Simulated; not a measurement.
WSe2 (P6_3/mmc): measured values beside static-lattice DFT from the program (plane waves, PAW), each functional on its own relaxed cell.

Basis and source of the measured values:
- a, c: room temperature; 300 K; as given in arXiv:1605.07067
- gap: bulk 2H; room temperature; as given in Carlos M. O. Bastos, Rafael Besse, Juarez L. F. Da Silva et al., Physical Review Materials (2019), arXiv:1903.08112

| quantity | measured | PBE | r²SCAN |
|---|---|---|---|
| a (Å) | 3.282 | 3.321 | ___ |
| c (Å) | 12.960 | 15.227 | ___ |
| gap (eV) | 1.20 | 1.47 | ___ |

Task: Some entries are withheld; supply them.

Result: 
- a (Å), r²SCAN: 3.315
- c (Å), r²SCAN: 13.720
- gap (eV), r²SCAN: 1.33

PBE's c is over 15 % too long because PBE lacks the dispersion attraction that holds the layers together; the phase is the measured one. The PBE gap belongs to this stretched cell.

Where the basis is not the static lattice, differences also hold thermal and zero-point effects, which the calculations leave out.

Relaxed far from the usual cell of the phase: WSe2, P6_3/mmc (W on 2c, Se on 4f) with PBE. Weakly bound layers, chains or molecules computed without a dispersion correction, so cells and soft constants are ill determined: WSe2, P6_3/mmc (W on 2c, Se on 4f) with PBE; WSe2, P6_3/mmc (W on 2c, Se on 4f) with r²SCAN. All cells were relaxed under the symmetry of their starts (and spin orders); stability against distortions was not tested throughout. Rows with no word on spin ran without spin polarisation. Spin–orbit coupling is left out wherever it is not named.

Potentials: the earlier of the program's two PAW sets. The files were generated under PBE; for other functionals the program regenerates the frozen cores, and for LDA and PBEsol the local potential too.

The program is a plane-wave DFT code.
